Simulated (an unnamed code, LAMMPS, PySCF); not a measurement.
## How well does each level of theory give the bulk modulus of rock-salt MgO?

Reference value: 170 GPa (measured, 0 K value with the zero-point phonon effect removed; as tabulated in Mejia-Rodriguez and Trickey (2018), arXiv:1807.09216).

```json
[
 {"level (code)": "ionic model lewis1985c (shell model, LAMMPS)", "value (GPa)": "241", "cell (Å³/atom)": "9.25"},
 {"level (code)": "PBE (unnamed code)", "value (GPa)": "149", "cell (Å³/atom)": "9.62"},
 {"level (code)": "PBE-D3(BJ) (unnamed code)", "value (GPa)": "159", "cell (Å³/atom)": "9.31"},
 {"level (code)": "r²SCAN+rVV10 (unnamed code)", "value (GPa)": "169", "cell (Å³/atom)": "9.23"},
 {"level (code)": "CCSD(T) (PySCF)", "value (GPa)": "(withheld)", "cell (Å³/atom)": "9.50"}
]
```

### Question
Some entries are withheld; supply them. The CCSD(T) run leaves the Mg 2s and 2p shells out of the correlation.

### Answer

- CCSD(T) (PySCF), value (GPa): 156 ± 5

Errors against the reference: ionic model lewis1985c +42 %, PBE -12.4 %, PBE-D3(BJ) -6.5 %, r²SCAN+rVV10 -0.6 %, CCSD(T) -8.2 %.

Closest of the ranked levels: r²SCAN+rVV10 (-0.6 %). Farthest off among them: ionic model lewis1985c (+42 %). Within 15 %: PBE, PBE-D3(BJ), r²SCAN+rVV10, CCSD(T).

A ± on a computed value is a rough bar: the spread of its extrapolation, a floor set from checks against published values, or a statistical error. The bar on CCSD(T) does not cover the uncorrelated Mg 2s and 2p shells, so its miss is not that of CCSD(T) with these shells correlated. Each level is taken at its own relaxed cell. Cutoffs differ between the levels. The unnamed code's density-functional and Hartree–Fock values are scalar-relativistic unless marked +SOC, with PAW data made under PBE.

Empirical potentials (ionic model lewis1985c) are fitted to chosen data: where that held the value shown, agreement is built in, and what lay outside the fit can be far off.

Differences are worked out from the printed values.

The unnamed code is a first-principles code.
